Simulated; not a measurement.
MnNi (L1₀ or tetragonal B2, P4/mmm), the unnamed program at the PBEsol level (PAW), all energies at zero smearing, with the estimated change up to a 700 eV cutoff added, with one set of potentials and settings (totals compare only within such a set). Cell of 4 atoms (2 Mn, 2 Ni): -19348.002 eV.

```
element                              reference phase  E (eV/atom)
-------  -------------------------------------------  -----------
Mn       I-43m, 29 atoms in the cell, spin-polarised   -3868.8262
Ni        Fm-3m, 1 atoms in the cell, spin-polarised   -5804.9762
```

Formation energy per atom, worked out: (-19348.002 − 2×(-3868.8262) − 2×(-5804.9762))/4 = -0.099 eV/atom (-10 kJ per mol of atoms), at 0 K, without zero-point energy or fitted corrections.

Measured, for comparison: ΔH_f (eV/atom) -0.26 [room temperature; 298 K; phase assumed; as given in Amanda Wang, Ryan Kingsbury, Matthew McDermott et al., Scientific Reports (2021), doi:10.1038/s41598-021-94550-5] against -0.10. The calculation is for a static lattice.

Its axis ratio c/a = 1.42 departs by over 6 % from that of the usual cell of this phase: another minimum, or an error of the functional. The PBEsol relaxation kept the symmetry of its start, as lowered by the spin order; its stability against distortions is not shown here. The final state is antiferromagnetic, chosen from 5 collinear starts compared on coarse meshes (ties went to the first, and starts can fall back to one state), not a proven ground state. The references are the lowest solids computed at this level, not always the standard phases.

Potentials: the later of the program's two PAW sets.
